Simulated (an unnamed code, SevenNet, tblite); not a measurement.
# Ladder of methods for the LO phonon frequency at L of zinc-blende CuI

Reference value: 145 cm⁻¹ (measured, 9 K, zero-point motion not removed; as tabulated in arXiv:2305.18931).

```json
[
 {"level (code)": "GFN2-xTB (tblite)", "value (cm⁻¹)": "157", "cell (Å³/atom)": "27.68"},
 {"level (code)": "SevenNet-0", "value (cm⁻¹)": "140", "cell (Å³/atom)": "27.73"},
 {"level (code)": "LDA (unnamed code)", "value (cm⁻¹)": "161", "cell (Å³/atom)": "25.18"},
 {"level (code)": "PBE (unnamed code)", "value (cm⁻¹)": "[?]", "cell (Å³/atom)": "28.08"},
 {"level (code)": "r²SCAN (unnamed code)", "value (cm⁻¹)": "142", "cell (Å³/atom)": "27.31"}
]
```

Problem. What belongs in the gaps?

Solution. 
- PBE (unnamed code), value (cm⁻¹): 134

Differences against the reference: GFN2-xTB +8.3 %, SevenNet-0 -3.4 %, LDA +11.0 %, PBE -7.6 %, r²SCAN -2.1 %.

Leaving aside GFN2-xTB (imaginary modes in this run): Once the reference is moved by up to 3.0 % (a margin picked here for doubts on the reference and the settings, and for temperature and zero-point motion) and values within 1.0 % count as equal, the nearest can be r²SCAN (-2.1 %) or SevenNet-0 (-3.4 %). By the same margin the farthest can be LDA (+11.0 %) or PBE (-7.6 %).

The reference isn't brought to a static lattice, while the calculations are for one, so the differences are not the levels' errors alone.  GFN2-xTB: the method was fitted mainly to molecules. GFN2-xTB: the run uses a supercell at the zone centre in place of a k mesh. Each level is taken at its own relaxed cell, except GFN2-xTB, which was run at an unrelaxed starting cell. Cutoffs and k meshes differ between the levels. The unnamed code's density-functional and Hartree–Fock values are scalar-relativistic unless marked +SOC, with PAW data made under PBE.

Machine-learned potentials (SevenNet-0) are trained on DFT data: a solid inside that data is no test of them.

Differences are worked out from the printed values.
